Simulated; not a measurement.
# SiH₄O (singlet): correlated methods under varied settings at distance O1–H3 along a hydrogen transfer = 1.148 Å

What do other methods and options give for SiH₄O (singlet) at this geometry, and how long do they take?

The runs use an electronic-structure code, Gaussian basis; the settings change from run to run.

6 further runs of the same task are left out: 2 for a mislabelled method, 4 that didn't finish.

## (1) The geometry

The geometry derives from fragments relaxed apart (PBE0/def2-TZVP) and kept rigid, so it is no stationary point. A hydrogen atom is moved between rigid fragments.

6 atoms, charge 0, spin multiplicity 1.

Atoms are counted from 1 here; the program's logs count them from 0.

Bond lengths: O1–H2 0.960 Å, O1–H3 1.148 Å, Si4–H5 1.526 Å, Si4–H6 1.526 Å. Angles: H2–O1–H3 105.1°, H5–Si4–H6 91.2°.

## (2) CCSD(T)/cc-pVDZ

Contents of in.yaml:

```yaml
crystal:
  periodic: [false, false, false]
  atoms:
    - {symbol: O, position_ang: [-1.958158, 0.017219, 0.000000]}
    - {symbol: H, position_ang: [-2.207468, 0.943795, 0.000000]}
    - {symbol: H, position_ang: [-0.810158, 0.017219, 0.000000]}
    - {symbol: Si, position_ang: [1.100842, 0.017219, 0.000000]}
    - {symbol: H, position_ang: [1.713022, -0.857065, 1.090012]}
    - {symbol: H, position_ang: [1.713022, -0.857065, -1.090012]}
basis:
  gaussian: {orbitals: cc-pVDZ}
magnetization: {spin_polarized: false}
hamiltonian: {xc: {name: PBE}}
correlation: {method: ccsd_t, electrons: valence, diis_vectors: 2}
```

Command:

```bash
$ dft run in.yaml --threads 1 --pin off --events-out ev --progress --plain --max-ram 2393MiB
```

The program printed, cut to the lines that bear on the results:

```text
Functional definition: PBE
  name "PBE"
  cite "Perdew, Burke & Ernzerhof, Phys. Rev. Lett. 77, 3865 (1996) doi:10.1103/PhysRevLett.77.3865"
  parent pbe
[...]
487 factors; integrals over basis functions are off by at most 1.6e-3 eV
[...]
mean field -9980.30528538 eV, -366.7694543439 hartree, gradient 2.3e-6 eV, S^2 0.000000; 0 other end points of the search recorded, 0 dependent functions left out
6 core orbitals not correlated: weight in the atoms' cores, before any rotation towards them, 1.000 or more for the frozen orbitals, at most 0.000 for the correlated occupied ones
reference -9958.67202920 eV, -365.9744468429 hartree; 7, 7 occupied and 39, 39 virtual orbitals, 487 factors
second order -8.85253523 eV of doubles, -0.43987393 eV of singles
cycle   1  -9.38551081 eV  change   -1.0e-1 eV  update   9.8e-2
[...]
cycle  15  -9.85101716 eV  change   -3.8e-6 eV  update   7.9e-6
perturbative correction -0.25313188 eV, -0.0093024250 hartree
Total energy: -9968.77617824 eV, -366.3457674712 hartree
```

Wall time 1.5 s (1 thread of Arm Neoverse V2, shared host).

From the report: correlation -10.1041 eV; T1 0.023; largest double amplitude 0.11. The orbitals are Kohn-Sham ones, so correlation energy and T1 don't compare with those on Hartree-Fock orbitals.

## (3) CCSD(T)/cc-pVDZ

in.yaml: that of step 2 with these lines changed.

```diff
@@ -10,5 +10,5 @@
 basis:
-  gaussian: {orbitals: cc-pVDZ}
+  gaussian: {orbitals: cc-pVDZ, point_charges: [{charge: 1.00, position_ang: [5.612, 0.052, -0.758]}]}
 magnetization: {spin_polarized: false}
 hamiltonian: {xc: {name: PBE}}
-correlation: {method: ccsd_t, electrons: valence, diis_vectors: 2}
+correlation: {method: ccsd_t, electrons: valence}
```

The command is unchanged.

The program printed, cut to the lines that bear on the results:

```text
Functional definition: PBE
  name "PBE"
  cite "Perdew, Burke & Ernzerhof, Phys. Rev. Lett. 77, 3865 (1996) doi:10.1103/PhysRevLett.77.3865"
  parent pbe
[...]
487 factors; integrals over basis functions are off by at most 1.6e-3 eV
[...]
mean field -9980.19568347 eV, -366.7654265478 hartree, gradient 6.0e-6 eV, S^2 0.000000; 3 other end points of the search recorded, 0 dependent functions left out
6 core orbitals not correlated: weight in the atoms' cores, before any rotation towards them, 1.000 or more for the frozen orbitals, at most 0.000 for the correlated occupied ones
reference -9958.43826403 eV, -365.9658561311 hartree; 7, 7 occupied and 39, 39 virtual orbitals, 487 factors
second order -8.93597318 eV of doubles, -0.47897496 eV of singles
cycle   1  -9.42924847 eV  change   -2.6e-2 eV  update   1.1e-1
[...]
cycle  13  -9.93962680 eV  change    9.3e-8 eV  update   8.5e-6
perturbative correction -0.26524760 eV, -0.0097476696 hartree
Total energy: -9968.64313843 eV, -366.3408783482 hartree
```

Run time: 2.1 s. Hardware: 1 thread of Arm Neoverse V2, shared host.

From the report: correlation -10.2049 eV; T1 0.026; largest double amplitude 0.11. The orbitals are Kohn-Sham ones, so correlation energy and T1 don't compare with those on Hartree-Fock orbitals.

## (4) HF/cc-pVDZ

in.yaml: that of step 3 with these lines changed.

```diff
@@ -10,5 +10,5 @@
 basis:
-  gaussian: {orbitals: cc-pVDZ, point_charges: [{charge: 1.00, position_ang: [5.612, 0.052, -0.758]}]}
-magnetization: {spin_polarized: false}
-hamiltonian: {xc: {name: PBE}}
-correlation: {method: ccsd_t, electrons: valence}
+  gaussian: {orbitals: cc-pVDZ}
+magnetization: {spin_polarized: true, initial_magnetization: 0}
+hamiltonian: {xc: hf}
+output: {forces: true, orbitals: {seedname: orbitals}}
```

The command is unchanged.

The program printed, cut to the lines that bear on the results:

```text
Functional definition: HF
  name "HF"
  cite "Fock, Z. Phys. 61, 126 (1930) doi:10.1007/BF01340294"
  parent pbe
[...]
487 factors; integrals over basis functions are off by at most 1.6e-3 eV
[...]
mean field -9959.51199748 eV, -366.0053151075 hartree, gradient 2.6e-5 eV, S^2 0.507773; 1 other end points of the search recorded, 0 dependent functions left out
[...]
reference -9959.51199748 eV, -366.0053151075 hartree; 13, 13 occupied and 39, 39 virtual orbitals, 487 factors
Total energy: -9959.51199748 eV, -366.0053151075 hartree
Atom 0 at    -1.958158     0.017219     0.000000 Å, force     3.866271    -0.034299    -0.000000 eV/Å
Atom 1 at    -2.207468     0.943795     0.000000 Å, force     0.550889    -0.468339    -0.000000 eV/Å
Atom 2 at    -0.810158     0.017219     0.000000 Å, force    -5.400556     0.637034     0.000000 eV/Å
Atom 3 at     1.100842     0.017219     0.000000 Å, force     1.537802    -1.046195     0.000000 eV/Å
Atom 4 at     1.713022    -0.857065     1.090012 Å, force    -0.277203     0.455900     0.145215 eV/Å
Atom 5 at     1.713022    -0.857065    -1.090012 Å, force    -0.277203     0.455900    -0.145215 eV/Å
Dipole moment:     0.372195     0.372472     0.000000 e Å
```

It took 0.61 s on 1 thread of Arm Neoverse V2, shared host.

From the report: ⟨S²⟩ of the determinant 0.508 (pure singlet: 0.00). The determinant is far from a pure spin state, so its energy mixes those of several spin states (harmless only where they are near-degenerate, as at dissociation).

## (5) CISD/6-31G*

in.yaml: that of step 4 with these lines changed.

```diff
@@ -10,5 +10,4 @@
 basis:
-  gaussian: {orbitals: cc-pVDZ}
-magnetization: {spin_polarized: true, initial_magnetization: 0}
-hamiltonian: {xc: hf}
-output: {forces: true, orbitals: {seedname: orbitals}}
+  gaussian: {orbitals: "6-31G*"}
+correlation: {active_space: {ras: {orbitals: [13, 0, 29], electrons: 26, max_holes: 2, max_particles: 2}, fixed_orbitals: true}}
+accuracy: high
```

Launched as before.

The program printed:

```text
Functional definition: HF
  name "HF"
  cite "Fock, Z. Phys. 61, 126 (1930) doi:10.1007/BF01340294"
  parent pbe
  exchange = exact_x
  correlation = 0
802 factors; integrals over basis functions are off by at most 3.6e-9 eV
mean field evaluation 1: about -9955.5810 eV, gradient 3.4e1 eV
mean field evaluation 2: about -9955.5849 eV, gradient 3.4e1 eV
mean field evaluation 4: about -9958.3359 eV, gradient 2.4e0 eV
mean field evaluation 8: about -9958.3987 eV, gradient 1.6e-1 eV
mean field -9958.39942361 eV, -365.9644287720 hartree, gradient 3.0e-8 eV, S^2 0.000000; 0 other end points of the search recorded, 0 dependent functions left out
reference -9958.39942361 eV, -365.9644287720 hartree; 13, 13 occupied and 29, 29 virtual orbitals, 802 factors
state -9966.16572800 eV, -366.2498351942 hartree
Total energy: -9966.16572800 eV, -366.2498351942 hartree
```

Run time: 5.5 s. Hardware: 1 thread of Arm Neoverse V2, shared host.

From the report: 108,602 determinants.

## (6) All runs side by side

Where basis and cores are those of an earlier RCCSDT(Q)/cc-pVDZ run (-9968.9083 eV), and the state is the same kind, the miss against it is given.

```
                                                   level  correlated  functions  energy (eV)  from RCCSDT(Q) (meV)    time
                       CCSD(T)/cc-pVDZ (on PBE orbitals)     valence         52   -9968.7762                 132.1   1.5 s
CCSD(T)/cc-pVDZ (beside a point charge, on PBE orbitals)     valence         52   -9968.6431                         2.1 s
                                              HF/cc-pVDZ                     52   -9959.5120                9396.3  0.61 s
                                             CISD/6-31G*         all         42   -9966.1657                         5.5 s
```

## (7) Results

| quantity | value |
| --- | --- |
| runs | 4 |
| quickest | HF/cc-pVDZ, 0.61 s |
| slowest | CISD/6-31G*, 5.5 s |

Total energies in different bases, with other cores or another treatment of relativity can't be set against each other. CISD/6-31G* took 9 times as long as HF/cc-pVDZ; the jobs differ in more than the method. Hartree-Fock, CASSCF and CASCI lack dynamic correlation by design. Cores frozen from Kohn-Sham orbitals shift the total energy.
